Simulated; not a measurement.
**AlPH₄+ (doublet): one geometry, many settings**

Aim: run AlPH₄+ (doublet) at one geometry under a spread of methods and options, and see what each costs and gives.

Program: an electronic-structure code, Gaussian basis. Level of theory: the settings change from run to run. These are calculated values, not measurements.

21 further runs of the same task are left out: 1 for a known fault of the program, 7 that didn't finish, 13 set aside as unsound or not needed. Runs told in other sessions of the task aren't counted.

**1. The system**

The geometry is a PBE0/def2-TZVP stationary point (not a proven minimum) of the parent state, kept for this charge and spin.

6 atoms, charge 1, spin multiplicity 2.

Atoms are counted from 1 here; the program's logs count them from 0.

Bond lengths: Al1–P2 2.445 Å, Al1–H3 1.666 Å, Al1–H4 1.595 Å, P2–H5 1.414 Å, P2–H6 1.417 Å. Angles: P2–Al1–H3 66.0°, P2–Al1–H4 109.9°, H3–Al1–H4 114.4°, Al1–P2–H5 105.2°, Al1–P2–H6 111.3°, H5–P2–H6 96.4°.

**2. CISD/def2-SVP**

File in.yaml:

```yaml
crystal:
  periodic: [false, false, false]
  atoms:
    - {symbol: Al, position_ang: [0.035572, -0.099368, 1.314200]}
    - {symbol: P, position_ang: [0.056378, 0.101792, -1.121922]}
    - {symbol: H, position_ang: [-1.211925, -0.903411, 0.557786]}
    - {symbol: H, position_ang: [-0.379300, 1.294008, 1.970397]}
    - {symbol: H, position_ang: [0.147375, -1.224328, -1.603666]}
    - {symbol: H, position_ang: [-1.240858, 0.365653, -1.627923]}
basis:
  gaussian: {orbitals: def2-SVP}
total_charge: 1
magnetization: {spin_polarized: false, initial_magnetization: 1}
correlation: {active_space: {ras: {orbitals: [5, 1, 40], electrons: 11, max_holes: 2, max_particles: 2}, fixed_orbitals: true}}
accuracy: high
```

Started as:

```bash
$ dft run in.yaml --threads 1 --pin off --events-out ev --progress --plain --max-ram 2393MiB
```

Standard output:

```text
Functional definition: HF
  name "HF"
  cite "Fock, Z. Phys. 61, 126 (1930) doi:10.1007/BF01340294"
  parent pbe
  exchange = exact_x
  correlation = 0
1167 factors; integrals over basis functions are off by at most 3.6e-9 eV
mean field evaluation 1: about -15901.9877 eV, gradient 1.4e1 eV
mean field evaluation 2: about -15901.9935 eV, gradient 1.4e1 eV
mean field evaluation 4: about -15903.4302 eV, gradient 1.7e0 eV
mean field evaluation 8: about -15903.5035 eV, gradient 1.2e-1 eV
mean field evaluation 16: about -15902.0060 eV, gradient 2.0e0 eV
mean field -15903.50384254 eV, -584.4429864313 hartree, gradient 3.6e-8 eV, S^2 0.750000; 1 other end points of the search recorded, 0 dependent functions left out
reference -15903.50384254 eV, -584.4429864313 hartree; 16, 15 occupied and 40, 41 virtual orbitals, 1167 factors
state -15908.87964911 eV, -584.6405436789 hartree
Total energy: -15908.87964911 eV, -584.6405436789 hartree
```

It took 3.7 s on 1 thread of Arm Neoverse V2, shared host.

From the report: 105,046 determinants.

**3. BCCD(T)/def2-SVP**

in.yaml, as its differences from that of step 2:

```diff
@@ -12,4 +12,5 @@
 total_charge: 1
-magnetization: {spin_polarized: false, initial_magnetization: 1}
-correlation: {active_space: {ras: {orbitals: [5, 1, 40], electrons: 11, max_holes: 2, max_particles: 2}, fixed_orbitals: true}}
-accuracy: high
+magnetization: {spin_polarized: true, initial_magnetization: 1}
+hamiltonian: {xc: {name: r2SCAN}}
+correlation: {method: bccd_t, electrons: outside_noble_gas}
+scf: {lower_state_search: light}
```

The command is unchanged.

Standard output:

```text
Functional definition: r2SCAN
  name "r2SCAN"
  cite "Furness, Kaplan, Ning, Perdew & Sun, J. Phys. Chem. Lett. 11, 8208 (2020) doi:10.1021/acs.jpclett.0c02405"
  cite "Furness, Kaplan, Ning, Perdew & Sun, J. Phys. Chem. Lett. 11, 9248 (2020) doi:10.1021/acs.jpclett.0c03077"
  parent r2scan
  parameter k0 = 0.174
  parameter k1 = 0.065
  parameter a1 = 4.9479
  exchange = r2scan_x(k0 = k0, k1 = k1, a1 = a1)
  correlation = r2scan_c
527 factors; integrals over basis functions are off by at most 1.1e-3 eV
mean field evaluation 1: about -15931.5506 eV, gradient 1.6e1 eV
mean field evaluation 2: about -15931.5450 eV, gradient 1.6e1 eV
mean field evaluation 4: about -15933.1043 eV, gradient 8.7e0 eV
mean field evaluation 8: about -15933.9853 eV, gradient 1.6e-1 eV
mean field evaluation 16: about -15933.9847 eV, gradient 2.0e-3 eV
mean field evaluation 32: about -15932.7294 eV, gradient 6.4e0 eV
mean field -15933.98473668 eV, -585.5631386301 hartree, gradient 4.3e-6 eV, S^2 0.757650; 4 other end points of the search recorded, 0 dependent functions left out
10 core orbitals not correlated: weight in the atoms' cores, before any rotation towards them, 1.000 or more for the frozen orbitals, at most 0.000 for the correlated occupied ones
reference -15903.15358554 eV, -584.4301147241 hartree; 6, 5 occupied and 40, 41 virtual orbitals, 527 factors
second order -4.95102898 eV of doubles, -0.24337195 eV of singles
cycle   1  -5.84800418 eV  change   -6.6e-1 eV  update   6.7e-2
cycle   2  -6.07871350 eV  change   -2.3e-1 eV  update   2.6e-2
cycle   3  -6.13538791 eV  change   -5.7e-2 eV  update   1.0e-2
cycle   4  -6.13569955 eV  change   -3.1e-4 eV  update   5.1e-3
cycle   5  -6.13465799 eV  change    1.0e-3 eV  update   2.5e-3
cycle   6  -6.13431913 eV  change    3.4e-4 eV  update   1.5e-3
cycle   7  -6.13439638 eV  change   -7.7e-5 eV  update   7.9e-4
cycle   8  -6.13449204 eV  change   -9.6e-5 eV  update   4.9e-4
cycle   9  -6.13443622 eV  change    5.6e-5 eV  update   3.3e-4
cycle  10  -6.13440005 eV  change    3.6e-5 eV  update   1.7e-4
cycle  11  -6.13443319 eV  change   -3.3e-5 eV  update   8.6e-5
cycle  12  -6.13443702 eV  change   -3.8e-6 eV  update   3.9e-5
cycle  13  -6.13443880 eV  change   -1.8e-6 eV  update   1.9e-5
cycle  14  -6.13443144 eV  change    7.4e-6 eV  update   9.2e-6
perturbative correction -0.15947311 eV, -0.0058605286 hartree
Total energy: -15909.44749009 eV, -584.6614114501 hartree
```

Run time: 8 s. Hardware: 1 thread of Arm Neoverse V2, shared host.

From the report: ⟨S²⟩ of the determinant 0.758 (pure doublet: 0.75); correlation -6.2939 eV; largest double amplitude 0.04.

**4. BCCD on UHF/cc-pVDZ**

in.yaml, as its differences from that of step 3:

```diff
@@ -10,7 +10,6 @@
 basis:
-  gaussian: {orbitals: def2-SVP}
+  gaussian: {orbitals: cc-pVDZ}
 total_charge: 1
 magnetization: {spin_polarized: true, initial_magnetization: 1}
-hamiltonian: {xc: {name: r2SCAN}}
-correlation: {method: bccd_t, electrons: outside_noble_gas}
-scf: {lower_state_search: light}
+correlation: {method: bccd, electrons: outside_noble_gas}
+scf: {lower_state_search: full}
```

The command is unchanged.

Standard output:

```text
Functional definition: HF
  name "HF"
  cite "Fock, Z. Phys. 61, 126 (1930) doi:10.1007/BF01340294"
  parent pbe
  exchange = exact_x
  correlation = 0
545 factors; integrals over basis functions are off by at most 1.3e-3 eV
mean field evaluation 1: about -15906.9545 eV, gradient 1.1e1 eV
mean field evaluation 2: about -15906.9903 eV, gradient 1.1e1 eV
mean field evaluation 4: about -15908.5846 eV, gradient 1.6e0 eV
mean field evaluation 8: about -15908.6726 eV, gradient 1.4e-1 eV
mean field evaluation 16: about -15908.3534 eV, gradient 4.1e0 eV
mean field evaluation 32: about -15878.3605 eV, gradient 3.7e1 eV
mean field evaluation 64: about -15907.3150 eV, gradient 2.2e-6 eV
mean field evaluation 96: about -15907.1022 eV, gradient 8.3e-2 eV
mean field evaluation 128: about -15905.7515 eV, gradient 1.4e-2 eV
mean field evaluation 160: about -15907.0574 eV, gradient 1.9e-3 eV
mean field -15908.67365004 eV, -584.6329733526 hartree, gradient 2.7e-6 eV, S^2 0.766477; 8 other end points of the search recorded, 0 dependent functions left out
determinant -15908.67365004 eV, -584.6329733526 hartree, with singles and doubles -15914.48866259 eV, -584.8466711224 hartree
determinant -15907.31502204 eV, -584.5830446947 hartree, with singles and doubles -15913.07893969 eV, -584.7948647612 hartree
determinant -15907.25902864 eV, -584.5809869752 hartree, with singles and doubles -15913.13296392 eV, -584.7968501150 hartree
determinant -15907.10353588 eV, -584.5752727214 hartree, with singles and doubles -15912.95675403 eV, -584.7903745211 hartree
determinant -15905.75157180 eV, -584.5255889581 hartree, with singles and doubles -15911.01619012 eV, -584.7190601128 hartree
10 core orbitals not correlated: weight in the atoms' cores, before any rotation towards them, 1.000 or more for the frozen orbitals, at most 0.000 for the correlated occupied ones
reference -15908.67365004 eV, -584.6329733526 hartree; 6, 5 occupied and 40, 41 virtual orbitals, 545 factors
second order -4.64592712 eV of doubles, -0.00000000 eV of singles
cycle   1  -5.80907138 eV  change    5.9e-3 eV  update   6.5e-3
cycle   2  -5.80776261 eV  change    1.3e-3 eV  update   2.5e-3
cycle   3  -5.80718179 eV  change    5.8e-4 eV  update   1.9e-3
cycle   4  -5.80701110 eV  change    1.7e-4 eV  update   1.3e-3
cycle   5  -5.80706183 eV  change   -5.1e-5 eV  update   7.3e-4
cycle   6  -5.80707139 eV  change   -9.6e-6 eV  update   4.0e-4
cycle   7  -5.80716811 eV  change   -9.7e-5 eV  update   2.4e-4
cycle   8  -5.80720382 eV  change   -3.6e-5 eV  update   1.2e-4
cycle   9  -5.80714064 eV  change    6.3e-5 eV  update   4.5e-5
cycle  10  -5.80712125 eV  change    1.9e-5 eV  update   1.7e-5
cycle  11  -5.80712440 eV  change   -3.1e-6 eV  update   6.9e-6
Total energy: -15914.48077443 eV, -584.8463812379 hartree
```

Run time: 5.5 s. Hardware: 1 thread of Arm Neoverse V2, shared host.

From the report: ⟨S²⟩ of the determinant 0.766 (pure doublet: 0.75); correlation -5.8071 eV; largest double amplitude 0.04.

**5. BCCD on ROHF/STO-3G**

in.yaml, as its differences from that of step 4:

```diff
@@ -10,6 +10,6 @@
 basis:
-  gaussian: {orbitals: cc-pVDZ}
+  gaussian: {orbitals: STO-3G}
 total_charge: 1
-magnetization: {spin_polarized: true, initial_magnetization: 1}
-correlation: {method: bccd, electrons: outside_noble_gas}
-scf: {lower_state_search: full}
+magnetization: {spin_polarized: false, initial_magnetization: 1}
+correlation: {method: bccd, electrons: all}
+scf: {lower_state_search: off}
```

Launched as before.

Standard output:

```text
Functional definition: HF
  name "HF"
  cite "Fock, Z. Phys. 61, 126 (1930) doi:10.1007/BF01340294"
  parent pbe
  exchange = exact_x
  correlation = 0
these checks for a lower state are left out or cut short: stability, starts, cluster_reference, orbital_swaps, neighbouring_geometries, increment
242 factors; integrals over basis functions are off by at most 3.7e-5 eV
mean field evaluation 1: about -15726.1262 eV, gradient 1.4e1 eV
mean field evaluation 2: about -15726.1494 eV, gradient 1.4e1 eV
mean field evaluation 4: about -15727.4967 eV, gradient 1.4e0 eV
mean field evaluation 8: about -15727.5394 eV, gradient 1.1e-2 eV
mean field -15727.53935929 eV, -577.9764109450 hartree, gradient 2.8e-6 eV, S^2 0.750000; 0 other end points of the search recorded, 0 dependent functions left out
reference -15727.53935929 eV, -577.9764109450 hartree; 16, 15 occupied and 6, 7 virtual orbitals, 242 factors
second order -2.10784423 eV of doubles, -0.01917523 eV of singles
cycle   1  -2.72004108 eV  change   -5.9e-1 eV  update   7.7e-2
cycle   2  -3.09090764 eV  change   -3.7e-1 eV  update   3.4e-2
cycle   3  -3.09959411 eV  change   -8.7e-3 eV  update   9.5e-3
cycle   4  -3.10082859 eV  change   -1.2e-3 eV  update   4.7e-3
cycle   5  -3.10214574 eV  change   -1.3e-3 eV  update   2.0e-3
cycle   6  -3.10174041 eV  change    4.1e-4 eV  update   9.5e-4
cycle   7  -3.10200850 eV  change   -2.7e-4 eV  update   5.4e-4
cycle   8  -3.10227652 eV  change   -2.7e-4 eV  update   2.9e-4
cycle   9  -3.10202598 eV  change    2.5e-4 eV  update   1.7e-4
cycle  10  -3.10203444 eV  change   -8.5e-6 eV  update   1.0e-4
cycle  11  -3.10203015 eV  change    4.3e-6 eV  update   5.5e-5
cycle  12  -3.10206665 eV  change   -3.7e-5 eV  update   2.3e-5
Total energy: -15730.64142595 eV, -578.0904097918 hartree
Checks for a lower state left out: stability, starts, cluster_reference, orbital_swaps, neighbouring_geometries, increment
```

Wall time 0.42 s (1 thread of Arm Neoverse V2, shared host).

From the report: correlation -3.1021 eV; largest double amplitude 0.07.

(Part 1 of 2 ends here.)
